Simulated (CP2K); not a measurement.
**ClNO (nitrosyl chloride): HF/3-21G**

What is the energy change on altering one bond length of ClNO (nitrosyl chloride) at HF/3-21G? 

The results are computed with CP2K 2026.2.

**Experimental background.**

From NIST CCCBDB, for the gas: dipole moment 1.9 D.

How close the calculation comes is told at the end.

## (1) Starting point

ClNO: 3 atoms, total charge 0, spin state singlet. SMILES: `O=NCl`. The coordinates come from a PBE0-D4/def2-TZVP relaxation.

Bond lengths: O1–N2 1.127 Å, N2–Cl3 1.944 Å. Angles: O1–N2–Cl3 113.9°.

## (2) A single-point energy at HF/3-21G

The input, job.inp:

```
&FORCE_EVAL
   METHOD QUICKSTEP
   &DFT
      BASIS_SET_FILE_NAME ./3_21g.basis
      POTENTIAL_FILE_NAME POTENTIAL
      ! Quickstep
      &QS
         METHOD GAPW
         EPS_DEFAULT 1.0E-10
      &END
      ! real-space grids
      &MGRID
         CUTOFF 280
         REL_CUTOFF 50
         NGRIDS 4
      &END
      &POISSON
         PERIODIC NONE
         POISSON_SOLVER MULTIPOLE
      &END
      &SCF
         SCF_GUESS ATOMIC
         EPS_SCF 1.0E-07
         MAX_SCF 80
         ADDED_MOS 10
         &DIAGONALIZATION
            ALGORITHM STANDARD
         &END
         &MIXING
            METHOD DIRECT_P_MIXING
            ALPHA 0.4
         &END
      &END
      &XC
         &XC_FUNCTIONAL NONE
         &END
         &HF
            FRACTION 1
            &SCREENING
               EPS_SCHWARZ 1.0E-10
            &END
            &MEMORY
               MAX_MEMORY 1050
            &END
         &END
      &END
      &PRINT
         &MOMENTS
            PERIODIC F
            REFERENCE COM
            MAX_MOMENT 1
         &END
         &MO ON
            ENERGIES T
            OCCUPATION_NUMBERS T
            NDIGITS 6
            &EACH
               QS_SCF 0
            &END
            ADD_LAST NUMERIC
         &END
         &LOWDIN ON
         &END
         &HIRSHFELD OFF
         &END
         &MO_MOLDEN ON
            NDIGITS 8
         &END
      &END
   &END
   ! atoms, cell and kinds
   &SUBSYS
      ! vacuum box
      &CELL
         ABC 9.1 8.5 8
         PERIODIC NONE
      &END
      &COORD
         O      5.576105     3.742495     4.495960
         N      4.628075     3.481275     3.946240
         Cl     3.523895     5.018725     3.504040
      &END
      &KIND O
         BASIS_SET 3-21G
         POTENTIAL ALL
         LEBEDEV_GRID 194
         RADIAL_GRID 100
      &END
      &KIND N
         BASIS_SET 3-21G
         POTENTIAL ALL
         LEBEDEV_GRID 194
         RADIAL_GRID 100
      &END
      &KIND Cl
         BASIS_SET 3-21G
         POTENTIAL ALL
         LEBEDEV_GRID 194
         RADIAL_GRID 100
      &END
   &END
&END

&GLOBAL
   PROJECT job
   RUN_TYPE ENERGY
   PRINT_LEVEL MEDIUM
&END
```

Started as:

```bash
OMP_NUM_THREADS=1 cp2k.psmp -i job.inp -o job.out
```

Output:

```text
CP2K| version string:                                       CP2K version 2026.2
 CP2K| Input file name                                                   job.inp

[... 271 lines left out ...]
  Decoupling Energy:                                               0.0004128378
[... 9 lines left out ...]
  Decoupling Energy:                                               0.0001519901
[... 9 lines left out ...]
  Decoupling Energy:                                               0.0001354997
[... 9 lines left out ...]
  Decoupling Energy:                                               0.0001354922
[... 18 lines left out ...]
  Hartree energy:                                              55.83254557126277
[... 44 lines left out ...]
  Dipole moment [Debye]
[... 39 lines left out ...]
 -------------------------------------------------------------------------------
```

Run time: 5.1 s. Hardware: 1 thread of Intel Xeon 6975P-C (Granite Rapids), shared host; peak memory 0.42 GiB.

## (3) The distorted shape at the same level

The input, qs.inp:

```
&GLOBAL
 PROJECT_NAME qs
 RUN_TYPE ENERGY
 PRINT_LEVEL MEDIUM
&END GLOBAL
&FORCE_EVAL
 METHOD QUICKSTEP
 &DFT
  BASIS_SET_FILE_NAME ./3_21g.basis
  POTENTIAL_FILE_NAME POTENTIAL
  &QS
   METHOD GAPW
   EPS_DEFAULT 1.0E-10
  &END QS
  &MGRID
   CUTOFF 280
   REL_CUTOFF 50
   NGRIDS 4
  &END MGRID
  &POISSON
   PERIODIC NONE
   POISSON_SOLVER MULTIPOLE
  &END POISSON
  &SCF
   SCF_GUESS ATOMIC
   EPS_SCF 1.0E-07
   MAX_SCF 100
   ADDED_MOS 10
   &DIAGONALIZATION
    ALGORITHM STANDARD
   &END DIAGONALIZATION
   &MIXING
    METHOD DIRECT_P_MIXING
    ALPHA 0.4
   &END MIXING
  &END SCF
  ! exchange and correlation
  &XC
   &XC_FUNCTIONAL NONE
   &END XC_FUNCTIONAL
   ! exact exchange
   &HF
    FRACTION 1
    &SCREENING
     EPS_SCHWARZ 1.0E-10
    &END SCREENING
    &MEMORY
     MAX_MEMORY 1050
    &END MEMORY
   &END HF
  &END XC
  ! extra output
  &PRINT
   &MOMENTS
    PERIODIC F
    REFERENCE COM
    MAX_MOMENT 1
   &END MOMENTS
   &MO ON
    ENERGIES T
    OCCUPATION_NUMBERS T
    NDIGITS 6
    &EACH
     QS_SCF 0
    &END EACH
    ADD_LAST NUMERIC
   &END MO
   &LOWDIN ON
   &END LOWDIN
   &HIRSHFELD OFF
   &END HIRSHFELD
  &END PRINT
 &END DFT
 ! structure
 &SUBSYS
  ! vacuum box
  &CELL
   ABC 10.4 10.4 8.5
   PERIODIC NONE
  &END CELL
  &COORD
   O      2.325071    -2.183235     1.044510
   N      1.377041    -2.444455     0.494790
   Cl    -1.052130     0.937900    -0.478040
  &END COORD
  &TOPOLOGY
   &CENTER_COORDINATES
   &END CENTER_COORDINATES
  &END TOPOLOGY
  &KIND O
   BASIS_SET 3-21G
   POTENTIAL ALL
   LEBEDEV_GRID 194
   RADIAL_GRID 100
  &END KIND
  &KIND N
   BASIS_SET 3-21G
   POTENTIAL ALL
   LEBEDEV_GRID 194
   RADIAL_GRID 100
  &END KIND
  &KIND Cl
   BASIS_SET 3-21G
   POTENTIAL ALL
   LEBEDEV_GRID 194
   RADIAL_GRID 100
  &END KIND
 &END SUBSYS
&END FORCE_EVAL
```

Started as:

```bash
OMP_NUM_THREADS=1 cp2k.psmp -i qs.inp > qs.out 2>&1
```

Output:

```text
CP2K| version string:                                       CP2K version 2026.2
 CP2K| Input file name                                                    qs.inp

[... 275 lines left out ...]
  Decoupling Energy:                                               0.0092651220
[... 15 lines left out ...]
  Decoupling Energy:                                               0.0048267820
[... 15 lines left out ...]
  Decoupling Energy:                                               0.0048254325
[... 15 lines left out ...]
  Decoupling Energy:                                               0.0048250672
[... 15 lines left out ...]
  Decoupling Energy:                                               0.0048250374
[... 15 lines left out ...]
  Decoupling Energy:                                               0.0048250561
[... 59 lines left out ...]
  Dipole moment [Debye]
[... 39 lines left out ...]
 -------------------------------------------------------------------------------
```

Wall time 13 s (1 thread of Intel Xeon 6975P-C (Granite Rapids), shared host); peak memory 0.53 GiB.

## (4) Results

Level: HF/3-21G.

| quantity | value |
| --- | --- |
| first shape: total energy | -585.74940 Eh |
| first shape: dipole moment | 1.97 D |
| first shape: HOMO energy | -11.63 eV |
| first shape: LUMO energy | 1.15 eV |
| first shape: HOMO–LUMO gap | 12.78 eV |
| distorted shape: total energy | -585.61786 Eh |
| distorted shape: dipole moment | 13.02 D |
| distorted shape: HOMO energy | -7.83 eV |
| distorted shape: LUMO energy | -4.24 eV |
| distorted shape: HOMO–LUMO gap | 3.58 eV |
| energy change with the N2–Cl3 bond stretched from 1.944 to 4.276 Å | 3.580 eV |

One bond (distorted shape) is far stretched, which a spin-restricted single reference describes badly; a broken-symmetry solution may lie lower. With the N2–Cl3 bond stretched from 1.944 to 4.276 Å the energy rises by 3.58 eV (83 kcal/mol). The first shape isn't relaxed at this level, so the change isn't measured from a minimum. A restricted reference can't describe the breaking bond well at this length. The measured dipole moment is 1.90 D (NIST CCCBDB); the computed value is 0.07 D (4 %) too high. Mulliken charges (distorted shape) run from -0.62 on Cl3 to +0.70 on N2.
